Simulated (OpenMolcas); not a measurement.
**One shape, several levels: H2S (SMILES S)**

We compute a comparison of 6 runs (HF/3-21G, BHLYP/aug-cc-pVTZ, BLYP/aug-cc-pVTZ, SVWN5/aug-cc-pVTZ, revPBE/aug-cc-pVTZ, CCSD(T)/aug-cc-pVTZ) of H2S. 

Program for the calculation: OpenMolcas 26.06.

1 further run of the same task is left out (set aside as unsound or not needed).

**Experimental background.**

For the gas, Raman spectroscopy puts the symmetric stretch ν₁ at 2602 cm⁻¹ at room temperature, in a natural fluid inclusion that also holds CH₄, CO₂ and N₂ [3]. Infrared absorption of H₂S diluted in SF₆ has its characteristic peak at 2625 cm⁻¹ [2]. The first is assigned to ν₁ but lies roughly 10 cm⁻¹ below the value of the isolated molecule, as expected for a dense gas mixture. The second is a maximum within the rotational structure, not a band origin, and does not separate the symmetric from the antisymmetric stretch.

In ice at 10 K, H₂S formed from SO₂ and H atoms absorbs at 2559 cm⁻¹ [1]. A small band at 1860 cm⁻¹ in the deuterium experiment is assigned to the D–S stretch of solid D₂S [1]. Both belong to molecules with neighbours, which lower the stretching frequency, so the gas values suit a free-molecule calculation better. Harmonic S–H frequencies should be expected roughly 4% above the measured fundamentals.

Photofragment excitation of jet-cooled H₂S in argon gives a single rovibronic line, 0₀₀–1₁₀ (upper–lower), at 71877.7 cm⁻¹, and a feature dominated by 1₁₀–0₀₀ at 71916.5 cm⁻¹ [4]. The rotationless band origin lies between them. These lines test energy differences between specific levels, not a vertical excitation energy.

Sources

[1] "Chemical pathways of SO2 with hydrogen atoms on interstellar ice analogues" (2024, arXiv:2411.09129)
[2] "Electrochemical and Infrared Absorption Spectroscopy Detection of SF6 Decomposition Products" (2017, doi:10.3390/s17112627)
[3] "Phase transitions in natural C-O-H-N-S fluid inclusions - implications for gas mixtures and the behavior of solid H2S at low temperatures" (2021, doi:10.1038/s41467-021-27269-6)
[4] "Rotational and nuclear-spin level dependent photodissociation dynamics of H2S" (2021, doi:10.1038/s41467-021-24782-6)

This is context; the session makes no direct comparison.

### Step 1. The structure to begin with

H2S has 3 atoms, charge 0, and is taken as a singlet. SMILES: `S`. The coordinates come from a PBE0-D4/def2-TZVP relaxation.

Bond lengths: S1–H2 1.341 Å, S1–H3 1.341 Å. Angles: H2–S1–H3 92.3°.

### Step 2. Energy and gradient at HF/3-21G (run 1)

File test.inp:

```
&gateway
 baslib=$CurrDir
 coord
 3
 bohr
 S      0.93635929    -0.53025715     0.46090420
 H      0.18500419     1.88537975     0.30689152
 H     -1.12136348    -1.35512260    -0.76779572
 basis=3-21G
 group=NoSym

&seward

&scf
 thresholds=1e-10 1e-07 1e-07 1e-05
 prorbitals=1 2

&alaska
```

The basis set 3-21G is read from a file made from the Basis Set Exchange's data (not shown).

On the command line:

```sh
export MOLCAS_MEM=1860
pymolcas test.inp > test.log
```

What it wrote:

```text
--- Start Module: gateway ---
[...]
--- Stop Module: gateway /rc=_RC_ALL_IS_WELL_ ---
[...]
      Basis functions           17
[...]
--- Start Module: scf ---
[...]
       Convergence after   9 Iterations
[...]
::    Total SCF energy                               -396.7041441556
[...]
      Total spin, S                                     0.0000000000
[...]
      Total electronic charge=   18.000000
      Total            charge=   -0.000000
[...]
      Dipole Moment (debye):
      Origin of the operator (angstrom)=    0.4514   -0.2556    0.2222
                   X= -1.4464E+00               Y=  8.1920E-01               Z= -7.1195E-01           Total=  1.8083E+00
      Quadrupole Moment (debye*angstrom):
[...]
--- Stop Module: scf /rc=_RC_ALL_IS_WELL_ ---
--- Start Module: alaska ---
[...]
 *              Molecular gradients               *
 **************************************************
  Irreducible representation: a
 ------------------------------------------------------------------------------------------
                              X                       Y                       Z
 ------------------------------------------------------------------------------------------
  S1               -1.42907342404186E-06    3.36364912079112E-05    2.85660319176984E-06
  H2               -2.81755563392738E-03   -7.04295523338949E-03   -2.32371418633964E-03
  H3                2.81898470735120E-03    7.00931874218158E-03    2.32085758314904E-03
 ------------------------------------------------------------------------------------------
--- Stop Module: alaska /rc=_RC_ALL_IS_WELL_ ---
[...]
```

Run time: 1.7 s. Hardware: 1 thread of Arm Neoverse V1, shared host; peak memory 0.37 GiB.

### Step 3. Energy and gradient at BHLYP/aug-cc-pVTZ (run 2)

File calc.input:

```
* H2S Kohn-Sham DFT

&GATEWAY
  BASLIB
  $CurrDir
  COORD
  3
  bohr
  S      0.93635929    -0.53025715     0.46090420
  H      0.18500419     1.88537975     0.30689152
  H     -1.12136348    -1.35512260    -0.76779572
  BASIS
  aug-cc-pVTZ
  GROUP
  NoSym

&SEWARD
  GRIDINPUT
  Grid=UltraFine
  End of Grid

&SCF
  KSDFT
  HYB_GGA_XC_BHANDHLYP
  THRESHOLDS
  1e-10 1e-07 1e-07 1e-05
  PRORBITALS
  1 2

&ALASKA
```

The basis set aug-cc-pVTZ is read from a file made from the Basis Set Exchange's data (not shown).

On the command line:

```sh
export MOLCAS_MEM=1860
pymolcas calc.input > calc.log
```

What it wrote:

```text
--- Start Module: gateway ---
[...]
--- Stop Module: gateway /rc=_RC_ALL_IS_WELL_ ---
[...]
      Basis functions           96
[...]
--- Start Module: scf ---
[...]
       Convergence after  11 Iterations
[...]
::    Total KS-DFT energy                            -399.4068655557
[...]
      Total spin, S                                     0.0000000000
[...]
      Total electronic charge=   18.000000
      Total            charge=   -0.000000
[...]
      Dipole Moment (debye):
      Origin of the operator (angstrom)=    0.4514   -0.2556    0.2222
                   X= -8.2655E-01               Y=  4.6811E-01               Z= -4.0685E-01           Total=  1.0334E+00
      Quadrupole Moment (debye*angstrom):
[...]
--- Stop Module: scf /rc=_RC_ALL_IS_WELL_ ---
[...]
--- Start Module: alaska ---
[...]
 *              Molecular gradients               *
 **************************************************
  Irreducible representation: a
 ------------------------------------------------------------------------------------------
                              X                       Y                       Z
 ------------------------------------------------------------------------------------------
  S1                5.66206649287615E-03   -3.17362083101180E-03    2.79059524186476E-03
  H2               -2.03774091396292E-03    3.51965802681242E-03   -7.46483450480617E-04
  H3               -3.62432557892323E-03   -3.46037195810167E-04   -2.04411179138386E-03
 ------------------------------------------------------------------------------------------
--- Stop Module: alaska /rc=_RC_ALL_IS_WELL_ ---
[...]
```

It took 20 s on 1 thread of Arm Neoverse V1, shared host; peak memory 0.53 GiB.

Run 3 isn't shown in full; the table further down has it.

### Step 4. Energy and forces at SVWN5/aug-cc-pVTZ (run 4)

File geom.xyz:

```xyz
3

S      0.495500    -0.280600     0.243900
H      0.097900     0.997700     0.162400
H     -0.593400    -0.717100    -0.406300
```

File calc.inp:

```
&GATEWAY
BasLib = $CurrDir
Coord = geom.xyz
Basis = aug-cc-pVTZ
Group = NoSym
&SEWARD
GridInput
Grid=UltraFine
End of Grid
&SCF
KSDFT = SVWN5
Thresholds = 1e-10 1e-07 1e-07 1e-05
PrOrbitals = 1 2
&ALASKA
```

The basis set aug-cc-pVTZ is read from a file made from the Basis Set Exchange's data (not shown).

On the command line:

```sh
export MOLCAS_MEM=1860
pymolcas calc.inp > calc.log
```

What it wrote:

```text
--- Start Module: gateway ---
[...]
--- Stop Module: gateway /rc=_RC_ALL_IS_WELL_ ---
[...]
      Basis functions           96
[...]
--- Start Module: scf ---
[...]
       Convergence after  10 Iterations
[...]
::    Total KS-DFT energy                            -398.0177695951
[...]
      Total spin, S                                     0.0000000000
[...]
      Total electronic charge=   18.000000
      Total            charge=   -0.000000
[...]
      Dipole Moment (debye):
      Origin of the operator (angstrom)=    0.4514   -0.2556    0.2222
                   X= -8.3370E-01               Y=  4.7214E-01               Z= -4.1037E-01           Total=  1.0423E+00
      Quadrupole Moment (debye*angstrom):
[...]
--- Stop Module: scf /rc=_RC_ALL_IS_WELL_ ---
[...]
--- Start Module: alaska ---
[...]
 *              Molecular gradients               *
 **************************************************
  Irreducible representation: a
 ------------------------------------------------------------------------------------------
                              X                       Y                       Z
 ------------------------------------------------------------------------------------------
  S1               -8.92573716743517E-03    5.08826939931284E-03   -4.38986651953632E-03
  H2                2.77841598599815E-03   -6.75844788987146E-03    8.05314133084309E-04
  H3                6.14732118142758E-03    1.67017849056572E-03    3.58455238644950E-03
 ------------------------------------------------------------------------------------------
--- Stop Module: alaska /rc=_RC_ALL_IS_WELL_ ---
[...]
```

Run time: 15 s. Hardware: 1 thread of Arm Neoverse V1, shared host; peak memory 0.53 GiB.

Run 5 isn't shown in full; the table further down has it.

### Step 5. The energy at CCSD(T)/aug-cc-pVTZ (Cholesky decomposition) (run 6)

File job.inp:

```
>>> EXPORT MOLCAS_PRINT=2

&GATEWAY
 BasLib=$CurrDir
 Coord
 3
 angstrom
 S        0.495500      -0.280600       0.243900
 H        0.097900       0.997700       0.162400
 H       -0.593400      -0.717100      -0.406300
 Basis=aug-cc-pVTZ
 Group=NoSym

&SEWARD
 High

&SCF
 Thresholds=1e-10 1e-07 1e-07 1e-05
 PrOrbitals=1 2

&CHCC
 Frozen=5
 Threshold=1e-08
 MaxIterations=80

&CHT3
 Frozen=5
```

The basis set aug-cc-pVTZ is read from a file made from the Basis Set Exchange's data (not shown).

On the command line:

```sh
export MOLCAS_MEM=1860
pymolcas job.inp > job.log
```

What it wrote:

```text
--- Start Module: gateway ---
[...]
--- Stop Module: gateway /rc=_RC_ALL_IS_WELL_ ---
[...]
      Basis functions           96
[...]
       Convergence after  12 Iterations
[...]
::    Total SCF energy                               -398.7137891253
[...]
      Total spin, S                                     0.0000000000
[...]
      Total electronic charge=   18.000000
      Total            charge=   -0.000000
[...]
      Dipole Moment (debye):
      Origin of the operator (angstrom)=    0.4514   -0.2556    0.2222
                   X= -8.7280E-01               Y=  4.9431E-01               Z= -4.2961E-01           Total=  1.0912E+00
      Quadrupole Moment (debye*angstrom):
[...]
--- Start Module: chcc ---
[...]
--- Stop Module: chcc /rc=_RC_ALL_IS_WELL_ ---
[...]
--- Start Module: cht3 ---
[...]
--- Stop Module: cht3 /rc=_RC_ALL_IS_WELL_ ---
[...]
```

Wall time 58 s (1 thread of Arm Neoverse V1, shared host); peak memory 0.15 GiB.

### Step 6. The series

```csv
run,level,integration grid,integral approximation,energy (Eh),dipole moment (D) of the reference,HOMO energy (eV),LUMO energy (eV),wall time
1,HF/3-21G,–,none,-396.704144,1.81,-10.69,4.89,1.7 s
2,BHLYP/aug-cc-pVTZ,UltraFine,none,-399.406866,1.03,-8.69,-0.03,20 s
3,BLYP/aug-cc-pVTZ,UltraFine,none,-399.404412,0.95,-6.16,-0.94,18 s
4,SVWN5/aug-cc-pVTZ,UltraFine,none,-398.017770,1.04,-6.40,-0.91,15 s
5,revPBE/aug-cc-pVTZ,UltraFine,none,-399.338808,0.99,-6.27,-0.89,21 s
6,CCSD(T)/aug-cc-pVTZ (Cholesky decomposition),–,CD high,-398.940832,1.09,-10.49,0.78,58 s
```

### Step 7. Outcome

```
                                          quantity          value
                               run 6: total energy  -398.94083 Eh
         run 6: dipole moment (mean-field density)         1.09 D
        run 6: HOMO energy (Hartree–Fock orbitals)      -10.49 eV
        run 6: LUMO energy (Hartree–Fock orbitals)        0.78 eV
      run 6: HOMO–LUMO gap (Hartree–Fock orbitals)       11.27 eV
run 6: correlation energy (5 core orbitals frozen)     -227.0 mEh
                             run 6: (T) correction      -8.55 mEh
```

What this shows: Over runs 1, 2, 3, 4, 5 the dipole moment (its size) runs from 0.95 D (BLYP/aug-cc-pVTZ) to 1.81 D (HF/3-21G). The two ends differ in method and basis. Over runs 1, 2, 3, 4, 5 the HOMO–LUMO gap runs from 5.23 eV (BLYP/aug-cc-pVTZ) to 15.58 eV (HF/3-21G). Totals of different functionals can't be ranked against each other. All runs together took 2.2 min, the longest 58 s.
